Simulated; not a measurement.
**NaB+ (quartet): correlated methods under varied settings**

Aim: run NaB+ (quartet) at one geometry under a spread of methods and options, and see what each costs and gives.

Computed with an electronic-structure code, Gaussian basis. Level: the settings change from run to run.

11 further runs of the same task are left out: 2 for a known fault of the program, 6 that didn't finish, 3 set aside as unsound or not needed.

### 1 What is computed

The geometry is a PBE0/def2-TZVP stationary point (not a proven minimum) of the parent state, kept for this charge and spin.

2 atoms, charge 1, spin multiplicity 4.

Atoms are counted from 1 here; the program's logs count them from 0.

Bond lengths: B1–Na2 2.860 Å.

Coordinates:

```xyz
2
charge 1, multiplicity 4
B     0.0000    0.0000    0.0000
Na    0.0000    0.0000    2.8604
```

### 2 CASCI(3,5)/STO-3G

Contents of in.yaml:

```yaml
crystal:
  periodic: [false, false, false]
  atoms:
    - {symbol: B, position_ang: [0.000000, 0.000000, 0.000000]}
    - {symbol: Na, position_ang: [0.000000, 0.000000, 2.860400]}
basis:
  gaussian: {orbitals: STO-3G}
total_charge: 1
magnetization: {spin_polarized: false, initial_magnetization: 3}
hamiltonian: {pseudopotentials: {relativity: none}}
correlation: {active_space: {window: {electrons: 3, orbitals: 5}, fixed_orbitals: true, states: [{multiplicity: 4, weights: [0.5, 1]}], root: 1}}
accuracy: high
```

The run is started by

```sh
$ dft run in.yaml --threads 1 --pin off --events-out ev --progress --plain --max-ram 2393MiB
```

What it wrote:

```text
Functional definition: HF
  name "HF"
  cite "Fock, Z. Phys. 61, 126 (1930) doi:10.1007/BF01340294"
  parent pbe
  exchange = exact_x
  correlation = 0
218 factors; integrals over basis functions are off by at most 1.8e-8 eV
mean field evaluation 1: about -5003.3032 eV, gradient 7.2e0 eV
mean field evaluation 2: about -5003.3051 eV, gradient 7.2e0 eV
mean field evaluation 4: about -5003.4301 eV, gradient 3.4e-1 eV
mean field evaluation 8: about -5003.4323 eV, gradient 1.5e-6 eV
mean field evaluation 16: about -5003.4323 eV, gradient 5.1e-2 eV
mean field evaluation 32: about -5003.0284 eV, gradient 2.6e-1 eV
mean field -5003.43234584 eV, -183.8727472612 hartree, gradient 2.8e-9 eV, S^2 3.750000; 8 other end points of the search recorded, 0 dependent functions left out
reference -5003.43234584 eV, -183.8727472612 hartree; 9, 6 occupied and 5, 8 virtual orbitals, 218 factors
state -5003.43234584 eV, -183.8727472612 hartree
state -5003.39012277 eV, -183.8711955923 hartree
Total energy: -5003.39012277 eV, -183.8711955923 hartree
```

Run time: 0.09 s. Hardware: 1 thread of Intel Xeon 6975P-C, shared host.

From the report: 3 determinants; active occupations (of the averaged states) 1.00, 1.00, 0.67, 0.33, 0.00.

### 3 HF/6-31G

Contents of in.yaml:

```yaml
crystal:
  periodic: [false, false, false]
  atoms:
    - {symbol: B, position_ang: [0.000000, 0.000000, 0.000000]}
    - {symbol: Na, position_ang: [0.000000, 0.000000, 2.860400]}
basis:
  gaussian: {orbitals: 6-31G, point_charges: [{charge: 0.50, position_ang: [3.843, 0.278, -0.816]}]}
total_charge: 1
magnetization: {spin_polarized: false, initial_magnetization: 3}
hamiltonian: {xc: hf}
output: {orbitals: {seedname: orbitals}}
```

Same command.

What it wrote:

```text
Functional definition: HF
  name "HF"
  cite "Fock, Z. Phys. 61, 126 (1930) doi:10.1007/BF01340294"
  parent pbe
  exchange = exact_x
  correlation = 0
258 factors; integrals over basis functions are off by at most 1.3e-4 eV
mean field evaluation 1: about -5062.7247 eV, gradient 3.8e0 eV
mean field evaluation 2: about -5062.7311 eV, gradient 3.8e0 eV
mean field evaluation 4: about -5062.9430 eV, gradient 1.0e0 eV
mean field evaluation 8: about -5062.9727 eV, gradient 6.8e-4 eV
mean field evaluation 16: about -5062.8922 eV, gradient 5.3e-1 eV
mean field evaluation 32: about -5062.9328 eV, gradient 1.0e-1 eV
mean field evaluation 64: about -5062.8872 eV, gradient 9.4e-2 eV
mean field evaluation 96: about -5062.9727 eV, gradient 3.6e-2 eV
mean field -5062.97270934 eV, -186.0608152622 hartree, gradient 6.2e-6 eV, S^2 3.750000; 2 other end points of the search recorded, 0 dependent functions left out
reference -5062.97270934 eV, -186.0608152622 hartree; 9, 6 occupied and 13, 16 virtual orbitals, 258 factors
Total energy: -5062.97270934 eV, -186.0608152622 hartree
```

Wall time 0.15 s (1 thread of Intel Xeon 6975P-C, shared host).

### 4 CASCI(3,8)/6-31G

Contents of in.yaml:

```yaml
crystal:
  periodic: [false, false, false]
  atoms:
    - {symbol: B, position_ang: [0.000000, 0.000000, 0.000000]}
    - {symbol: Na, position_ang: [0.000000, 0.000000, 2.860400]}
basis:
  gaussian: {orbitals: 6-31G}
total_charge: 1
magnetization: {spin_polarized: false, initial_magnetization: 3}
correlation: {active_space: {window: {electrons: 3, orbitals: 8}, fixed_orbitals: true, states: [{multiplicity: 4, weights: [1, 0.5, 0.5]}]}}
output: {forces: true}
```

Launched as before.

What it wrote, cut to the lines that bear on the results:

```text
Functional definition: HF
  name "HF"
  cite "Fock, Z. Phys. 61, 126 (1930) doi:10.1007/BF01340294"
  parent pbe
[...]
438 factors; integrals over basis functions are off by at most 2.2e-7 eV
[...]
mean field -5064.30867740 eV, -186.1099111828 hartree, gradient 3.6e-6 eV, S^2 3.750000; 11 other end points of the search recorded, 0 dependent functions left out
reference -5064.30867740 eV, -186.1099111828 hartree; 9, 6 occupied and 13, 16 virtual orbitals, 438 factors
state -5064.31024715 eV, -186.1099688698 hartree
state -5063.61242272 eV, -186.0843242951 hartree
state -5063.22342389 eV, -186.0700288520 hartree
[...]
Total energy: -5063.86408523 eV, -186.0935727217 hartree
Atom 0 at     0.000000     0.000000     0.000000 Å, force    -0.000000    -0.000000    -0.296212 eV/Å
Atom 1 at     0.000000     0.000000     2.860400 Å, force    -0.000000     0.000000     0.296212 eV/Å
Dipole moment:    -0.000000     0.000000     0.762214 e Å
```

Wall time 0.33 s (1 thread of Intel Xeon 6975P-C, shared host).

From the report: 14 determinants; active occupations (of the averaged states) 1.00, 0.75, 0.75, 0.50, 0.00, 0.00, 0.00, 0.00.

### 5 HF/def2-SVPD

Contents of in.yaml:

```yaml
crystal:
  periodic: [false, false, false]
  atoms:
    - {symbol: B, position_ang: [0.000000, 0.000000, 0.000000]}
    - {symbol: Na, position_ang: [0.000000, 0.000000, 2.860400]}
basis:
  gaussian: {orbitals: def2-SVPD, point_charges: [{charge: -1.00, position_ang: [2.700, 0.188, -0.493]}]}
total_charge: 1
magnetization: {spin_polarized: false, initial_magnetization: 3}
hamiltonian: {xc: hf}
accuracy: high
output: {forces: true, orbitals: {seedname: orbitals}}
```

Same command.

What it wrote, cut to the lines that bear on the results:

```text
Functional definition: HF
  name "HF"
  cite "Fock, Z. Phys. 61, 126 (1930) doi:10.1007/BF01340294"
  parent pbe
[...]
676 factors; integrals over basis functions are off by at most 3.5e-9 eV
[...]
mean field -5066.80471781 eV, -186.2016389761 hartree, gradient 2.8e-8 eV, S^2 3.750000; 0 other end points of the search recorded, 0 dependent functions left out
[...]
reference -5066.80471781 eV, -186.2016389761 hartree; 9, 6 occupied and 29, 32 virtual orbitals, 676 factors
Total energy: -5066.80471781 eV, -186.2016389761 hartree
Atom 0 at     0.000000     0.000000     0.000000 Å, force     0.946896     0.065932    -0.334228 eV/Å
Atom 1 at     0.000000     0.000000     2.860400 Å, force     0.395862     0.027564    -0.330329 eV/Å
Dipole moment:     0.248295     0.017289     0.589699 e Å
```

Run time: 0.33 s. Hardware: 1 thread of Intel Xeon 6975P-C, shared host.

### 6 CCSD on UHF/x2c-TZVPPall

Contents of in.yaml:

```yaml
crystal:
  periodic: [false, false, false]
  atoms:
    - {symbol: B, position_ang: [0.000000, 0.000000, 0.000000]}
    - {symbol: Na, position_ang: [0.000000, 0.000000, 2.860400]}
basis:
  gaussian: {orbitals: x2c-TZVPPall}
total_charge: 1
magnetization: {spin_polarized: true, initial_magnetization: 3}
correlation: {method: ccsd, electrons: outside_noble_gas, diis_vectors: 1}
accuracy: high
scf: {lower_state_search: off}
output: {forces: true}
```

The command is unchanged.

What it wrote, cut to the lines that bear on the results:

```text
Functional definition: HF
  name "HF"
  cite "Fock, Z. Phys. 61, 126 (1930) doi:10.1007/BF01340294"
  parent pbe
[...]
928 factors; integrals over basis functions are off by at most 3.4e-9 eV
[...]
mean field -5070.76554853 eV, -186.3471968203 hartree, gradient 5.1e-8 eV, S^2 3.750010; 0 other end points of the search recorded, 0 dependent functions left out
6 core orbitals not correlated: weight in the atoms' cores, before any rotation towards them, 1.000 or more for the frozen orbitals, at most 0.000 for the correlated occupied ones
reference -5070.76554853 eV, -186.3471968203 hartree; 3, 0 occupied and 54, 57 virtual orbitals, 928 factors
second order -0.29840919 eV of doubles, -0.00000000 eV of singles
cycle   1  -0.38502528 eV  change   -8.7e-2 eV  update   2.4e-2
[...]
cycle  21  -0.42836552 eV  change   7.5e-12 eV  update  1.2e-10
[...]
Total energy: -5071.19391406 eV, -186.3629389629 hartree
Relativity: scalar
Atom 0 at     0.000000     0.000000     0.000000 Å, force     0.000000     0.000000    -0.167051 eV/Å
Atom 1 at     0.000000     0.000000     2.860400 Å, force    -0.000000    -0.000000     0.167051 eV/Å
Dipole moment:     0.000000    -0.000000     0.641352 e Å
Checks for a lower state left out: starts, cluster_reference, orbital_swaps, neighbouring_geometries, increment
```

Wall time 4.3 s (1 thread of Intel Xeon 6975P-C, shared host); peak memory 0.37 GiB.

From the report: ⟨S²⟩ of the determinant 3.750 (pure quartet: 3.75); correlation -0.4284 eV; T1 0.004; largest double amplitude 0.03.

### 7 CASSCF(3,4)/cc-pVDZ

Contents of in.yaml:

```yaml
crystal:
  periodic: [false, false, false]
  atoms:
    - {symbol: B, position_ang: [0.000000, 0.000000, 0.000000]}
    - {symbol: Na, position_ang: [0.000000, 0.000000, 2.860400]}
basis:
  gaussian: {orbitals: cc-pVDZ, fitting: {mean_field: def2-universal-jkfit}}
total_charge: 1
magnetization: {spin_polarized: false, initial_magnetization: 3}
correlation: {active_space: {window: {electrons: 3, orbitals: 4}}}
```

Launched as before.

What it wrote:

```text
Functional definition: HF
  name "HF"
  cite "Fock, Z. Phys. 61, 126 (1930) doi:10.1007/BF01340294"
  parent pbe
  exchange = exact_x
  correlation = 0
187 factors; integrals over basis functions are off by at most 2.0e-1 eV
mean field evaluation 1: about -5064.4535 eV, gradient 4.5e0 eV
mean field evaluation 2: about -5064.7253 eV, gradient 1.4e0 eV
mean field evaluation 4: about -5064.7682 eV, gradient 2.1e-1 eV
mean field evaluation 8: about -5063.4705 eV, gradient 6.4e0 eV
mean field evaluation 16: about -5064.3201 eV, gradient 7.3e-2 eV
mean field evaluation 32: about -5064.3583 eV, gradient 4.4e-1 eV
mean field -5064.76921055 eV, -186.1268354638 hartree, gradient 8.4e-7 eV, S^2 3.750000; 11 other end points of the search recorded, 0 dependent functions left out
reference -5064.76921055 eV, -186.1268354638 hartree; 9, 6 occupied and 23, 26 virtual orbitals, 187 factors
state -5064.76921055 eV, -186.1268354638 hartree
Total energy: -5064.76921055 eV, -186.1268354638 hartree
```

Wall time 0.39 s (1 thread of Intel Xeon 6975P-C, shared host).

From the report: 4 determinants; active occupations 1.00, 1.00, 1.00, 0.00. With so small a space the active step adds no correlation: the energy is the mean field's.

### 8 FCI/6-31++G**

Contents of in.yaml:

```yaml
crystal:
  periodic: [false, false, false]
  atoms:
    - {symbol: B, position_ang: [0.000000, 0.000000, 0.000000]}
    - {symbol: Na, position_ang: [0.000000, 0.000000, 2.860400]}
basis:
  gaussian: {orbitals: "6-31++G**", point_charges: [{charge: -0.50, position_ang: [3.116, 0.997, -0.444]}]}
total_charge: 1
magnetization: {spin_polarized: false, initial_magnetization: 3}
correlation: {method: fci, electrons: outside_noble_gas}
```

The command is unchanged.

What it wrote, cut to the lines that bear on the results:

```text
Functional definition: HF
  name "HF"
  cite "Fock, Z. Phys. 61, 126 (1930) doi:10.1007/BF01340294"
  parent pbe
[...]
630 factors; integrals over basis functions are off by at most 2.1e-7 eV
[...]
mean field -5066.15865088 eV, -186.1778964542 hartree, gradient 7.6e-7 eV, S^2 3.750000; 6 other end points of the search recorded, 0 dependent functions left out
[...]
6 core orbitals not correlated: weight in the atoms' cores, before any rotation towards them, 1.000 or more for the frozen orbitals, at most 0.000 for the correlated occupied ones
reference -5066.15865088 eV, -186.1778964542 hartree; 3, 0 occupied and 33, 36 virtual orbitals, 630 factors
state -5066.49325547 eV, -186.1901929460 hartree
Total energy: -5066.49325547 eV, -186.1901929460 hartree
```

It took 0.66 s on 1 thread of Intel Xeon 6975P-C, shared host.

From the report: 7,140 determinants.

### 9 BCCD on UHF/cc-pVDZ

Contents of in.yaml:

```yaml
crystal:
  periodic: [false, false, false]
  atoms:
    - {symbol: B, position_ang: [0.000000, 0.000000, 0.000000]}
    - {symbol: Na, position_ang: [0.000000, 0.000000, 2.860400]}
basis:
  gaussian: {orbitals: cc-pVDZ}
total_charge: 1
magnetization: {spin_polarized: true, initial_magnetization: 3}
correlation: {method: bccd, electrons: valence, diis_vectors: 12}
output: {forces: true}
```

The command is unchanged.

What it wrote, cut to the lines that bear on the results:

```text
Functional definition: HF
  name "HF"
  cite "Fock, Z. Phys. 61, 126 (1930) doi:10.1007/BF01340294"
  parent pbe
[...]
300 factors; integrals over basis functions are off by at most 2.9e-4 eV
[...]
mean field -5064.76980332 eV, -186.1268572478 hartree, gradient 2.9e-6 eV, S^2 3.750006; 9 other end points of the search recorded, 0 dependent functions left out
determinant -5064.76980332 eV, -186.1268572478 hartree, with singles and doubles -5065.13822549 eV, -186.1403965127 hartree
determinant -5064.32083126 eV, -186.1103578288 hartree, with singles and doubles -5064.68797657 eV, -186.1238501700 hartree
determinant -5064.76980332 eV, -186.1268572478 hartree, with singles and doubles -5065.14025537 eV, -186.1404711096 hartree
determinant -5064.32083126 eV, -186.1103578288 hartree, with singles and doubles -5064.68996938 eV, -186.1239234044 hartree
2 core orbitals not correlated: weight in the atoms' cores, before any rotation towards them, 1.000 or more for the frozen orbitals, at most 0.000 for the correlated occupied ones
reference -5064.76980332 eV, -186.1268572478 hartree; 7, 4 occupied and 23, 26 virtual orbitals, 300 factors
second order -0.25760817 eV of doubles, -0.00000000 eV of singles
cycle   1  -0.37043224 eV  change    2.0e-5 eV  update   4.7e-4
[...]
cycle   7  -0.37039613 eV  change   2.9e-10 eV  update   8.3e-8
[...]
Total energy: -5065.14019945 eV, -186.1404690544 hartree
Atom 0 at     0.000000     0.000000     0.000000 Å, force     0.000000    -0.000000    -0.247360 eV/Å
Atom 1 at     0.000000     0.000000     2.860400 Å, force    -0.000000     0.000000     0.247360 eV/Å
Dipole moment:    -0.000000     0.000000     0.681930 e Å
```

It took 1.3 s on 1 thread of Intel Xeon 6975P-C, shared host.

From the report: ⟨S²⟩ of the determinant 3.750 (pure quartet: 3.75); correlation -0.3704 eV; largest double amplitude 0.04.

### 10 BCCD on UHF/6-31G*

Contents of in.yaml:

```yaml
crystal:
  periodic: [false, false, false]
  atoms:
    - {symbol: B, position_ang: [0.000000, 0.000000, 0.000000]}
    - {symbol: Na, position_ang: [0.000000, 0.000000, 2.860400]}
basis:
  gaussian: {orbitals: "6-31G*"}
total_charge: 1
magnetization: {spin_polarized: true, initial_magnetization: 3}
correlation: {method: bccd, electrons: outside_noble_gas}
```

Launched as before.

What it wrote, cut to the lines that bear on the results:

```text
Functional definition: HF
  name "HF"
  cite "Fock, Z. Phys. 61, 126 (1930) doi:10.1007/BF01340294"
  parent pbe
[...]
298 factors; integrals over basis functions are off by at most 5.6e-4 eV
[...]
mean field -5064.42445747 eV, -186.1141660220 hartree, gradient 6.9e-6 eV, S^2 3.750007; 9 other end points of the search recorded, 0 dependent functions left out
determinant -5064.42445747 eV, -186.1141660220 hartree, with singles and doubles -5064.74800721 eV, -186.1260562555 hartree
determinant -5063.94059610 eV, -186.0963844446 hartree, with singles and doubles -5064.25822845 eV, -186.1080572181 hartree
determinant -5064.42445747 eV, -186.1141660220 hartree, with singles and doubles -5064.75108004 eV, -186.1261691797 hartree
determinant -5063.94059610 eV, -186.0963844446 hartree, with singles and doubles -5064.26133277 eV, -186.1081712996 hartree
6 core orbitals not correlated: weight in the atoms' cores, before any rotation towards them, 1.000 or more for the frozen orbitals, at most 0.000 for the correlated occupied ones
reference -5064.42445747 eV, -186.1141660220 hartree; 3, 0 occupied and 25, 28 virtual orbitals, 298 factors
second order -0.23029638 eV of doubles, -0.00000000 eV of singles
cycle   1  -0.32661062 eV  change    1.2e-5 eV  update   1.2e-4
[...]
cycle   4  -0.32660261 eV  change    5.1e-7 eV  update   1.1e-6
Total energy: -5064.75106009 eV, -186.1261684467 hartree
```

Run time: 0.51 s. Hardware: 1 thread of Intel Xeon 6975P-C, shared host.

From the report: ⟨S²⟩ of the determinant 3.750 (pure quartet: 3.75); correlation -0.3266 eV; largest double amplitude 0.03.

### 11 All runs side by side

```csv
level,correlated,functions,energy (eV),time
"CASCI(3,5)/STO-3G (excited root 1 of an average)",,14,-5003.3901,0.09 s
HF/6-31G (beside a point charge),,22,-5062.9727,0.15 s
"CASCI(3,8)/6-31G (mean of several states)",,22,-5063.8641,0.33 s
HF/def2-SVPD (beside a point charge),,38,-5066.8047,0.33 s
CCSD on UHF/x2c-TZVPPall,outside noble gas,63,-5071.1939,4.3 s
"CASSCF(3,4)/cc-pVDZ",,32,-5064.7692,0.39 s
FCI/6-31++G** (beside a point charge),outside noble gas,42,-5066.4933,0.66 s
BCCD on UHF/cc-pVDZ,valence,32,-5065.1402,1.3 s
BCCD on UHF/6-31G*,outside noble gas,34,-5064.7511,0.51 s
```

### 12 Summary of results

| quantity | value |
| --- | --- |
| runs | 9 |
| quickest | CASCI(3,5)/STO-3G (excited root 1 of an average), 0.09 s |
| slowest | CCSD on UHF/x2c-TZVPPall, 4.3 s |

In words: Total energies in different bases, with other cores or another treatment of relativity can't be set against each other. CCSD on UHF/x2c-TZVPPall took 48 times as long as CASCI(3,5)/STO-3G (excited root 1 of an average); the jobs differ in more than the method.
